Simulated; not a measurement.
**CHAlP+ (triplet): inputs that go wrong**

2 inputs are run for CHAlP+ (triplet) as typed; the log has to tell whether the result can be used and what must change.

Computed with an electronic-structure code, Gaussian basis. Level: the settings change from run to run.

22 further runs of the same task are left out: 1 for a mislabelled method, 9 that didn't finish, 12 set aside as unsound or not needed.

## 1. The system

The geometry is a PBE0/def2-TZVP stationary point (not a proven minimum) of the parent state, kept for this charge and spin.

4 atoms, charge 1, spin multiplicity 3.

Atoms are counted from 1 here; the program's logs count them from 0.

Bond lengths: Al1–C2 1.972 Å, C2–P3 1.632 Å, P3–H4 1.441 Å. Angles: Al1–C2–P3 164.0°, C2–P3–H4 99.2°.

## 2. Input 1

in.yaml

```yaml
crystal:
  periodic: [false, false, false]
  atoms:
    - {symbol: Al, position_ang: [0.000000, -0.002732, 1.946277]}
    - {symbol: C, position_ang: [0.000000, 0.186892, -0.016162]}
    - {symbol: P, position_ang: [0.000000, -0.110635, -1.620581]}
    - {symbol: H, position_ang: [0.000000, 1.245911, -2.107227]}
basis:
  gaussian: {orbitals: cc-pVDZ}
total_charge: 1
magnetization: {spin_polarized: false, initial_magnetization: 2}
hamiltonian: {xc: r2scan}
correlation: {method: fic_mrcisd_q, electrons: valence, active_space: {window: {electrons: 4, orbitals: 4}}}
```

Started as:

```sh
$ dft run in.yaml --threads 1 --pin off --events-out ev --progress --plain --max-ram 2393MiB
```

Log:

```text
Error: invalid value for `correlation.active_space`: it starts from restricted Hartree–Fock orbitals; set hamiltonian.xc: hf without magnetization.spin_polarized
```

Wall time 0.03 s (1 thread of AMD EPYC 9R45, shared host).

**Diagnosis.** The run was refused. An active space is asked on a functional's orbitals. To mend it, start from Hartree-Fock.

## 3. Input 2

in.yaml

```yaml
crystal:
  periodic: [false, false, false]
  atoms:
    - {symbol: Al, position_ang: [0.000000, -0.002732, 1.946277]}
    - {symbol: C, position_ang: [0.000000, 0.186892, -0.016162]}
    - {symbol: P, position_ang: [0.000000, -0.110635, -1.620581]}
    - {symbol: H, position_ang: [0.000000, 1.245911, -2.107227]}
basis:
  gaussian: {orbitals: cc-pVDZ}
total_charge: 1
magnetization: {spin_polarized: false, initial_magnetization: 2}
correlation: {method: sc_nevpt2, electrons: outside_noble_gas, active_space: {window: {electrons: 4, orbitals: 4}, states: [{multiplicity: 3, irrep: T2g, weights: [1]}]}}
accuracy: high
```

The command is unchanged.

Log:

```text
Functional definition: HF
  name "HF"
  cite "Fock, Z. Phys. 61, 126 (1930) doi:10.1007/BF01340294"
  parent pbe
  exchange = exact_x
  correlation = 0
the irreps are read with x along [0.000, 1.000, 0.000], y along [0.000, 0.000, 1.000] and z along [1.000, 0.000, 0.000] of the geometry given
1161 factors; integrals over basis functions are off by at most 3.2e-9 eV
mean field evaluation 1: about -16885.9386 eV, gradient 3.4e1 eV
mean field evaluation 2: about -16885.9471 eV, gradient 3.4e1 eV
mean field evaluation 4: about -16890.7578 eV, gradient 4.2e0 eV
mean field evaluation 8: about -16891.1136 eV, gradient 2.0e-1 eV
mean field evaluation 16: about -16879.7870 eV, gradient 3.3e1 eV
mean field evaluation 32: about -16888.2775 eV, gradient 3.7e-2 eV
mean field evaluation 64: about -16889.8894 eV, gradient 1.5e-8 eV
mean field evaluation 96: about -16888.8189 eV, gradient 3.7e0 eV
mean field evaluation 128: about -16889.1908 eV, gradient 2.1e-8 eV
mean field -16891.11403454 eV, -620.7369915611 hartree, gradient 2.2e-8 eV, S^2 2.000000; 10 other end points of the search recorded, 0 dependent functions left out
reference -16891.11403454 eV, -620.7369915611 hartree; 18, 16 occupied and 37, 39 virtual orbitals, 1161 factors
Error: the irrep T2g is not accepted for these orbitals, which take A', A'', or 1 to 2
```

Wall time 2.1 s (1 thread of AMD EPYC 9R45, shared host).

**Diagnosis.** The run stopped with an error. The symmetry label isn't in the molecule's group. To mend it, name an irrep that the log lists.

## 4. How the runs ended

| input | level | ended | cause | time |
| --- | --- | --- | --- | --- |
| 1 | MRCISD+Q(4,4)/cc-pVDZ | refused | an active space is asked on a functional's orbitals | 0.03 s |
| 2 | NEVPT2(4,4)/cc-pVDZ | stopped by an error | the symmetry label isn't in the molecule's group | 2.1 s |

1 refused, 1 stopped by an error.
